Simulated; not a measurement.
## Data sheet: TaSi2 (DFT)

TaSi2:
```
TaSi2
1.0
    4.78142     0.00000     0.00000
   -2.39071     4.14083     0.00000
    0.00000     0.00000     6.55525
Ta Si
3 6
Direct
  0.00000   0.50000   0.33333
  0.50000   0.00000   0.00000
  0.50000   0.50000   0.66667
  0.84182   0.68364   0.00000
  0.15818   0.84182   0.66667
  0.31636   0.15818   0.33333
  0.15818   0.31636   0.00000
  0.84182   0.15818   0.66667
  0.68364   0.84182   0.33333
```

Space group P6_422 (No. 181); conventional cell a = b = 4.7814 Å, c = 6.5553 Å, α = β = 90.00°, γ = 120.00°.

Method: the unnamed program at the r²SCAN level (PAW). The cell and atoms are relaxed at this level. Other levels are named where they apply.

### Cell and energy

```json
{
  "volume_per_atom": "14.42 Å³",
  "density": "9.10 g/cm³",
  "Formation energy from the elements (no fitted shifts)": "-0.46 eV/atom"
}
```

### Electronic structure

```json
{
  "electronic_character": "metallic (no gap)",
  "Density of states at the Fermi level": "0.32 states/eV per atom (mean over ±0.08 eV)",
  "Gap with spin–orbit coupling": "none (metallic)"
}
```

### Mechanics

```json
{
 "Bulk modulus (Birch–Murnaghan fit)": "194 GPa",
 "Pressure derivative B′": "4.4",
 "Elastic constants (relaxed ions, GPa)": "C11 = 382, C12 = 73.9, C13 = 94.1, C33 = 489, C44 = 149",
 "mechanical_stability": "stable (all eigenvalues of C positive)",
 "hill_bulk_and_shear_moduli": "196 and 156 GPa",
 "Young's modulus": "370 GPa",
 "Poisson's ratio": "0.19",
 "debye_temperature_from_the_elastic_constants": "558 K"
}
```

### Phonons

```json
{
 "highest_zone_centre_frequency": "412 cm⁻¹",
 "zone_centre_stability": "no imaginary mode at Γ"
}
```

### Charges

```json
{
  "bader_charges": "Ta +0.96, Si -0.48 e"
}
```

Measured values beside these (the calculation is for a static lattice, so differences also hold thermal and zero-point effects unless the basis says static lattice):

| quantity | measured | r²SCAN | basis and source |
|---|---|---|---|
| ΔH_f (eV/atom) | -0.48 | -0.46 | room temperature; 298 K; as given in Amanda Wang, Ryan Kingsbury, Matthew McDermott et al., Scientific Reports (2021), doi:10.1038/s41598-021-94550-5 |

The workflow started from a Materials Project entry (that database holds measured and hypothetical structures alike); the Crystallography Open Database files this formula in space group No. 181, but the cells were not matched. Whether it is the stable phase at ambient conditions was not checked. The r²SCAN relaxation kept the symmetry of its start. The run is not spin-polarised. As this level gives no gap, shear constants depend on the k-mesh and smearing (Fermi–Dirac, 0.1 eV here). As this level gives no gap, phonon frequencies hold no LO–TO term and depend on the k-mesh and smearing (Fermi–Dirac, 0.1 eV here). On the denser mesh and wider smearing of the elastic run this cell carries a stress of 0.5 GPa. The references are the lowest solids computed at this level, not always the standard phases. Scalar-relativistic: spin–orbit coupling is off unless named, which matters more the heavier the elements.

Potentials: the earlier of the program's two PAW sets. The files were generated under PBE; for other functionals the program regenerates the frozen cores, and for LDA and PBEsol the local potential too.
